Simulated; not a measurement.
For zinc-blende HgS (metastable phase), PBE (plane waves, PAW) gives:

```
Property                   Value
------------------  ------------
lattice constant a       5.991 Å
bulk modulus            50.3 GPa
cohesive energy     1.77 eV/atom
```

Q: What does Hartree–Fock (PAW) give for the same quantities?

A: 
- lattice constant a: 6.062 Å (grows by 1.2 %)
- bulk modulus: 58.0 GPa (increases by 15 %)
- cohesive energy: 0.82 eV/atom (decreases by 0.95 eV/atom)

For comparison: lattice constant a 5.841 Å (measured, 295 K, no zero-point or thermal correction; as tabulated in Cardona et al. (2009), arXiv:0908.2634).

Changes are worked out from the printed values.

Unless a cell is named, each level is at its own relaxed cell (PBE 26.88, Hartree–Fock 27.85 Å³/atom).

Levels without +SOC leave out spin–orbit coupling, which shifts energies and cells of such heavy elements.

Caveats: Hartree–Fock's cell is over a tenth larger in volume than the measured one of the same phase; the method leaves out electron correlation, which binds such heavy, polarisable atoms more tightly. The program's density-functional and Hartree–Fock values are scalar-relativistic unless marked +SOC, with PAW data made under PBE.
